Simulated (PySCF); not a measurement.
PySCF job for carbonyl sulfide (COS), SMILES O=C=S, B3LYP/def2-TZVPD. Geometry: B3LYP-D3(BJ)/def2-TZVP.

```python
import numpy as np
from pyscf import gto, scf, dft, lo
from pyscf.data import radii
from pyscf.prop.polarizability import rks as pol

mol = gto.M(
    atom='''
    O     0.00000000    0.00000000   -1.68048713
    C     0.00000000    0.00000000   -0.52503338
    S     0.00000000    0.00000000    1.03713109
    ''',
    basis='def2-TZVPD',
    charge=0,
    spin=0,
    symmetry=True,
    symmetry_subgroup='C2v',
    max_memory=1600,
    verbose=4,
)
mf = dft.RKS(mol, xc='b3lyp').density_fit(auxbasis='def2-universal-jkfit')
mf.grids.level = 3
mf.conv_tol = 1e-10
mf.max_cycle = 100
mf.kernel()
mf.analyze()

# [left out here: the lines that compute and print the populations, bond orders and multipoles]
```

Output:

```
PySCF version 2.14.0

[INPUT] verbose = 4
[INPUT] num. atoms = 3
[INPUT] num. electrons = 30
[INPUT] charge = 0
[INPUT] spin (= nelec alpha-beta = 2S) = 0
[INPUT] symmetry True subgroup C2v
[INPUT] Mole.unit = angstrom
[INPUT] Symbol           X                Y                Z      unit          X                Y                Z       unit  Magmom
[INPUT]  1 O      0.000000000000   0.000000000000  -1.680487130000 AA    0.000000000000   0.000000000000  -3.175660431556 Bohr   0.0
[INPUT]  2 C      0.000000000000   0.000000000000  -0.525033380000 AA    0.000000000000   0.000000000000  -0.992169294455 Bohr   0.0
[INPUT]  3 S      0.000000000000   0.000000000000   1.037131090000 AA    0.000000000000   0.000000000000   1.959893715372 Bohr   0.0

nuclear repulsion = 79.4270570794388
point group symmetry = Coov, use subgroup C2v
symmetry origin: [0.00000000e+00 0.00000000e+00 7.55890438e-09]
symmetry axis x: [1. 0. 0.]
symmetry axis y: [0. 1. 0.]
symmetry axis z: [0. 0. 1.]
num. orbitals of irrep A1 = 55
num. orbitals of irrep A2 = 12
num. orbitals of irrep B1 = 28
num. orbitals of irrep B2 = 28
number of shells = 43
number of NR pGTOs = 179
number of NR cGTOs = 123
basis = def2-TZVPD
ecp = {}


******** <class 'pyscf.df.df_jk.DFSymAdaptedRKS'> ********
method = DFSymAdaptedRKS
initial guess = minao
damping factor = 0
level_shift factor = 0
DIIS = <class 'pyscf.scf.diis.CDIIS'>
diis_start_cycle = 1
diis_space = 8
diis_damp = 0
SCF conv_tol = 1e-10
SCF conv_tol_grad = None
SCF max_cycles = 100
direct_scf = False
XC library pyscf.dft.libxc version 7.1.2
    S. Lehtola, C. Steigemann, M. J. T. Oliveira, and M. A. L. Marques,  SoftwareX 7, 1–5 (2018)
XC functionals = b3lyp
    P. J. Stephens, F. J. Devlin, C. F. Chabalowski, and M. J. Frisch,  J. Phys. Chem. 98, 11623 (1994)
radial grids:
    Treutler-Ahlrichs [JCP 102, 346 (1995); DOI:10.1063/1.469408] (M4) radial grids

becke partition: Becke, JCP 88, 2547 (1988); DOI:10.1063/1.454033
[...]
MO #6 (B1 #1), energy= -5.92965327290262 occ= 2
MO #7 (B2 #1), energy= -5.92965327290262 occ= 2
MO #8 (A1 #6), energy= -1.14972050291471 occ= 2
MO #9 (A1 #7), energy= -0.828821472923387 occ= 2
MO #10 (A1 #8), energy= -0.558094382094595 occ= 2
MO #11 (B1 #2), energy= -0.485777995011444 occ= 2
MO #12 (B2 #2), energy= -0.485777995011448 occ= 2
MO #13 (A1 #9), energy= -0.479291166251016 occ= 2
MO #14 (B1 #3), energy= -0.31032946769966 occ= 2
MO #15 (B2 #3), energy= -0.31032946769966 occ= 2
MO #16 (B1 #4), energy= -0.0446929460960543 occ= 0
MO #17 (B2 #4), energy= -0.0446929460960526 occ= 0
MO #18 (A1 #10), energy= -0.00938953574917571 occ= 0
MO #19 (A1 #11), energy= 0.0196497798463745 occ= 0
MO #20 (B1 #5), energy= 0.0387286324718481 occ= 0
MO #21 (B2 #5), energy= 0.0387286324718481 occ= 0
MO #22 (A1 #12), energy= 0.0496146716729029 occ= 0
MO #23 (A1 #13), energy= 0.0765886900511697 occ= 0
MO #24 (B1 #6), energy= 0.0864345695440356 occ= 0
MO #25 (B2 #6), energy= 0.0864345695440214 occ= 0
MO #26 (A1 #14), energy= 0.118062530251637 occ= 0
MO #27 (A2 #1), energy= 0.118062878559069 occ= 0
MO #28 (A1 #15), energy= 0.133082157610093 occ= 0
MO #29 (A1 #16), energy= 0.168354012121024 occ= 0
MO #30 (B1 #7), energy= 0.204652683273762 occ= 0
MO #31 (B2 #7), energy= 0.204652683273759 occ= 0
MO #32 (A1 #17), energy= 0.240874481415014 occ= 0
MO #33 (A2 #2), energy= 0.243632947679813 occ= 0
MO #34 (A1 #18), energy= 0.243634965804303 occ= 0
MO #35 (B1 #8), energy= 0.305912689679209 occ= 0
MO #36 (B2 #8), energy= 0.3059126896792 occ= 0
MO #37 (A1 #19), energy= 0.307400107869398 occ= 0
MO #38 (B1 #9), energy= 0.33928331524192 occ= 0
MO #39 (B2 #9), energy= 0.339283315241904 occ= 0
MO #40 (A1 #20), energy= 0.389483944635309 occ= 0
MO #41 (A1 #21), energy= 0.413526643732228 occ= 0
MO #42 (B1 #10), energy= 0.428601971552748 occ= 0
MO #43 (B2 #10), energy= 0.428601971552736 occ= 0
MO #44 (A1 #22), energy= 0.453029305088446 occ= 0
MO #45 (A1 #23), energy= 0.457968578412709 occ= 0
MO #46 (A2 #3), energy= 0.457968797227578 occ= 0
MO #47 (A1 #24), energy= 0.497226296244851 occ= 0
MO #48 (A2 #4), energy= 0.497229109223154 occ= 0
MO #49 (B1 #11), energy= 0.521408803681435 occ= 0
MO #50 (B2 #11), energy= 0.521408803681398 occ= 0
MO #51 (A1 #25), energy= 0.649155093544366 occ= 0
MO #52 (B1 #12), energy= 0.677920888623854 occ= 0
MO #53 (B2 #12), energy= 0.677920888623797 occ= 0
MO #54 (A1 #26), energy= 0.684187441608054 occ= 0
MO #55 (A1 #27), energy= 0.808759250396641 occ= 0
MO #56 (A2 #5), energy= 0.817187315319198 occ= 0
MO #57 (A1 #28), energy= 0.817188076435084 occ= 0
MO #58 (B1 #13), energy= 0.881818018185738 occ= 0
MO #59 (B2 #13), energy= 0.881818018185628 occ= 0
MO #60 (A1 #29), energy= 0.940509389346403 occ= 0
MO #61 (A1 #30), energy= 1.06192271437369 occ= 0
MO #62 (A1 #31), energy= 1.12757887898584 occ= 0
MO #63 (B1 #14), energy= 1.15854978787354 occ= 0
MO #64 (B2 #14), energy= 1.15854978787353 occ= 0
MO #65 (A1 #32), energy= 1.40431803835489 occ= 0
MO #66 (B1 #15), energy= 1.53911986513234 occ= 0
MO #67 (B2 #15), energy= 1.53911986513233 occ= 0
MO #68 (A2 #6), energy= 1.56302894338427 occ= 0
MO #69 (A1 #33), energy= 1.56302934712097 occ= 0
MO #70 (B1 #16), energy= 1.59915749878664 occ= 0
MO #71 (B2 #16), energy= 1.59915749878663 occ= 0
MO #72 (B1 #17), energy= 1.62665169841261 occ= 0
MO #73 (B2 #17), energy= 1.62665169841261 occ= 0
MO #74 (A1 #34), energy= 1.63041508300411 occ= 0
MO #75 (A1 #35), energy= 1.63534262370684 occ= 0
MO #76 (A2 #7), energy= 1.63534319063256 occ= 0
MO #77 (A1 #36), energy= 1.79675033911192 occ= 0
MO #78 (A2 #8), energy= 1.79675049818355 occ= 0
MO #79 (A1 #37), energy= 1.86319644811659 occ= 0
MO #80 (B1 #18), energy= 1.92013784093284 occ= 0
MO #81 (B2 #18), energy= 1.92013784093284 occ= 0
MO #82 (A1 #38), energy= 1.99047783804945 occ= 0
MO #83 (B1 #19), energy= 2.03341469740037 occ= 0
MO #84 (B2 #19), energy= 2.03341469740036 occ= 0
MO #85 (A1 #39), energy= 2.32556677468185 occ= 0
MO #86 (B1 #20), energy= 2.50227253515574 occ= 0
MO #87 (B2 #20), energy= 2.50227253515572 occ= 0
MO #88 (B1 #21), energy= 2.60730434032156 occ= 0
MO #89 (B2 #21), energy= 2.60730434032156 occ= 0
MO #90 (A1 #40), energy= 2.6141752009746 occ= 0
MO #91 (A1 #41), energy= 2.7771759411403 occ= 0
MO #92 (B1 #22), energy= 2.92689789631082 occ= 0
MO #93 (B2 #22), energy= 2.92689789631081 occ= 0
MO #94 (A2 #9), energy= 2.96919004194237 occ= 0
MO #95 (A1 #42), energy= 2.96919014590717 occ= 0
MO #96 (A1 #43), energy= 3.01388203349497 occ= 0
MO #97 (A2 #10), energy= 3.01388221946514 occ= 0
MO #98 (A1 #44), energy= 3.24954764765586 occ= 0
MO #99 (B1 #23), energy= 3.25914750089612 occ= 0
MO #100 (B2 #23), energy= 3.25914750089611 occ= 0
MO #101 (A1 #45), energy= 3.43739219278643 occ= 0
MO #102 (B1 #24), energy= 3.81729591765061 occ= 0
MO #103 (B2 #24), energy= 3.81729591765059 occ= 0
MO #104 (A1 #46), energy= 4.30898138697977 occ= 0
MO #105 (A1 #47), energy= 4.70747546204159 occ= 0
MO #106 (B1 #25), energy= 5.08568427301628 occ= 0
MO #107 (B2 #25), energy= 5.08568427301629 occ= 0
MO #108 (A2 #11), energy= 5.49568552275808 occ= 0
MO #109 (A1 #48), energy= 5.49568661307531 occ= 0
MO #110 (B1 #26), energy= 6.37734331556027 occ= 0
MO #111 (B2 #26), energy= 6.37734331556027 occ= 0
MO #112 (A1 #49), energy= 6.37871162123409 occ= 0
MO #113 (A2 #12), energy= 6.37872823931392 occ= 0
MO #114 (A1 #50), energy= 6.52460468683902 occ= 0
MO #115 (B1 #27), energy= 6.80638349458336 occ= 0
MO #116 (B2 #27), energy= 6.80638349458336 occ= 0
MO #117 (A1 #51), energy= 7.16144702739283 occ= 0
MO #118 (B1 #28), energy= 8.94489040611358 occ= 0
MO #119 (B2 #28), energy= 8.9448904061136 occ= 0
MO #120 (A1 #52), energy= 9.48057135986975 occ= 0
MO #121 (A1 #53), energy= 20.6178210321581 occ= 0
MO #122 (A1 #54), energy= 22.8657816264858 occ= 0
MO #123 (A1 #55), energy= 43.9499905537319 occ= 0
 ** Mulliken pop on meta-lowdin orthogonal AOs  **
 ** Mulliken pop  **
pop of  0 O 1s            1.99994
pop of  0 O 2s            1.64996
pop of  0 O 3s            0.00915
pop of  0 O 4s            0.00081
pop of  0 O 5s            0.00101
pop of  0 O 6s            0.00047
pop of  0 O 2px           1.52203
pop of  0 O 2py           1.52203
pop of  0 O 2pz           1.51591
pop of  0 O 3px           0.00417
pop of  0 O 3py           0.00417
pop of  0 O 3pz           0.00208
pop of  0 O 4px           0.00024
pop of  0 O 4py           0.00024
pop of  0 O 4pz           0.00173
pop of  0 O 5px           0.00006
pop of  0 O 5py           0.00006
pop of  0 O 5pz           0.00023
pop of  0 O 3dxy          0.00000
pop of  0 O 3dyz          0.00331
pop of  0 O 3dz^2         0.01257
pop of  0 O 3dxz          0.00331
pop of  0 O 3dx2-y2       0.00000
pop of  0 O 4dxy          0.00000
pop of  0 O 4dyz          0.00001
pop of  0 O 4dz^2         0.00197
pop of  0 O 4dxz          0.00001
pop of  0 O 4dx2-y2       0.00000
pop of  0 O 5dxy          0.00000
pop of  0 O 5dyz          0.00067
pop of  0 O 5dz^2         0.00029
pop of  0 O 5dxz          0.00067
pop of  0 O 5dx2-y2       0.00000
pop of  0 O 4f-3          0.00000
pop of  0 O 4f-2          0.00000
pop of  0 O 4f-1          0.00025
pop of  0 O 4f+0          0.00100
pop of  0 O 4f+1          0.00025
pop of  0 O 4f+2          0.00000
pop of  0 O 4f+3          0.00000
pop of  1 C 1s            1.99989
pop of  1 C 2s            0.95140
pop of  1 C 3s            0.01282
pop of  1 C 4s            0.00151
pop of  1 C 5s            0.00037
pop of  1 C 6s            0.00016
pop of  1 C 2px           0.85710
pop of  1 C 2py           0.85710
pop of  1 C 2pz           0.99217
pop of  1 C 3px           0.00373
pop of  1 C 3py           0.00373
pop of  1 C 3pz           0.01296
pop of  1 C 4px           0.00032
pop of  1 C 4py           0.00032
pop of  1 C 4pz           0.00271
pop of  1 C 3dxy          0.00000
pop of  1 C 3dyz          0.00652
pop of  1 C 3dz^2         0.00518
pop of  1 C 3dxz          0.00652
pop of  1 C 3dx2-y2       0.00000
pop of  1 C 4dxy          0.00000
pop of  1 C 4dyz          0.00084
pop of  1 C 4dz^2         0.00018
pop of  1 C 4dxz          0.00084
pop of  1 C 4dx2-y2       0.00000
pop of  1 C 5dxy          0.00000
pop of  1 C 5dyz          0.00006
pop of  1 C 5dz^2         0.00026
pop of  1 C 5dxz          0.00006
pop of  1 C 5dx2-y2       0.00000
pop of  1 C 4f-3          0.00000
pop of  1 C 4f-2          0.00000
pop of  1 C 4f-1          0.00213
pop of  1 C 4f+0          0.00606
pop of  1 C 4f+1          0.00213
pop of  1 C 4f+2          0.00000
pop of  1 C 4f+3          0.00000
pop of  2 S 1s            1.99999
pop of  2 S 2s            1.99966
pop of  2 S 3s            1.75557
pop of  2 S 4s            0.00677
pop of  2 S 5s            0.00168
pop of  2 S 6s            0.00102
pop of  2 S 2px           1.99988
pop of  2 S 2py           1.99988
pop of  2 S 2pz           1.99983
pop of  2 S 3px           1.58797
pop of  2 S 3py           1.58797
pop of  2 S 3pz           1.02690
pop of  2 S 4px           0.00285
pop of  2 S 4py           0.00285
pop of  2 S 4pz           0.00687
pop of  2 S 5px           0.00006
pop of  2 S 5py           0.00006
pop of  2 S 5pz           0.00355
pop of  2 S 6px           0.00011
pop of  2 S 6py           0.00011
pop of  2 S 6pz           0.00018
pop of  2 S 7px           0.00001
pop of  2 S 7py           0.00001
pop of  2 S 7pz           0.00002
pop of  2 S 3dxy          0.00000
pop of  2 S 3dyz          0.00625
pop of  2 S 3dz^2         0.01201
pop of  2 S 3dxz          0.00625
pop of  2 S 3dx2-y2       0.00000
pop of  2 S 4dxy          0.00000
pop of  2 S 4dyz          0.00077
pop of  2 S 4dz^2         0.00032
pop of  2 S 4dxz          0.00077
pop of  2 S 4dx2-y2       0.00000
pop of  2 S 5dxy          0.00000
pop of  2 S 5dyz          0.00012
pop of  2 S 5dz^2         0.00214
pop of  2 S 5dxz          0.00012
pop of  2 S 5dx2-y2       0.00000
pop of  2 S 4f-3          0.00000
pop of  2 S 4f-2          0.00000
pop of  2 S 4f-1          0.00052
pop of  2 S 4f+0          0.00068
pop of  2 S 4f+1          0.00052
pop of  2 S 4f+2          0.00000
pop of  2 S 4f+3          0.00000
 [note: PySCF takes these on meta-Lowdin orbitals]
 ** Mulliken atomic charges  **
charge of    0O =     -0.25859
charge of    1C =      0.27289
charge of    2S =     -0.01430
Dipole moment(X, Y, Z, Debye):  0.00000,  0.00000,  0.79093
Mulliken charges [-0.272   0.5826 -0.3106] spin [0. 0. 0.]
lowdin charges [ 0.1074 -0.8803  0.7729] spin [0. 0. 0.]
meta_lowdin charges [-0.2586  0.2729 -0.0143] spin [0. 0. 0.]
IAO charges [-0.2739  0.2487  0.0252] spin [0. 0. 0.]
bond order O1-C2: Mayer 2.014, Wiberg (Lowdin) 3.254
bond order O1-S3: Mayer 0.326, Wiberg (Lowdin) 0.640
bond order C2-S3: Mayer 1.805, Wiberg (Lowdin) 3.050
dipole / D [0.     0.     0.7909] traceless quadrupole (Buckingham) / D A [[ 0.5754  0.      0.    ]
 [ 0.      0.5754  0.    ]
 [ 0.      0.     -1.1509]]
ESP charges [-0.1713  0.2122 -0.0409]
Isotropic polarizability 34.4228980352
Polarizability anisotropy 25.0375001904
```

The run converged.
